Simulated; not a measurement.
**C³⁺ in [He] 2s1: an all-electron calculation**

What are the levels of the carbon ion C3+, how large are its shells, and how does its energy divide?

The numbers are computed with a radial shooting solver on a logarithmic mesh, Libxc functionals (non-relativistic Kohn-Sham, LDA (Slater exchange, Perdew-Zunger correlation), spin-unpolarised, spherical densities, point nucleus), except any that are marked as measured or tabulated.

**1. Starting point**

- element: carbon (Z = 6)
- charge: +3
- electrons: 3
- configuration: [He] 2s1

Outer shells as boxes (Hund's rule):

C³⁺
```
[He] core
2s [↑ ]
```

**2. Self-consistent calculation**

Input:

```text
Z 6
configuration [He] 2s1
relativity non-relativistic
functional lda,pz
spin unpolarised
nucleus point
```

The run is started by

```bash
python run_ks.py task.json out
```

The same process makes all the runs of this session.

**Question.** What will this run give?

The runs gave:

```
                        quantity                value
                    total energy    -34.36662 hartree
exchange-correlation share of it              10.36 %
                            −T/E               0.9957
          highest occupied level       2s, -55.844 eV
    most extended occupied level  2s, <r> = 1.29 bohr
 radius at density 0.001 e/bohr³            2.47 bohr
    maxima of the radial density                    2
         ionisation energy, NIST     64.494 (exp.) eV
```

**Reading.** 2 principal shells are occupied and 2 maxima appear in the radial density. −T/E = 0.9957, near the virial value of 1. The top level binds by 55.844 eV, 87 % of the NIST ionisation energy of 64.494 eV; the potential of a semilocal functional falls off too fast, so its top eigenvalue is too shallow. Spin polarisation and multiplet splitting are left out.

**Sources of the measured values.**

From NIST: ionisation energy of C³⁺ 64.4935 eV.

The run behind this took 0.04 s on one thread of Arm Neoverse N1. The host was shared with other jobs, which can slow a run.
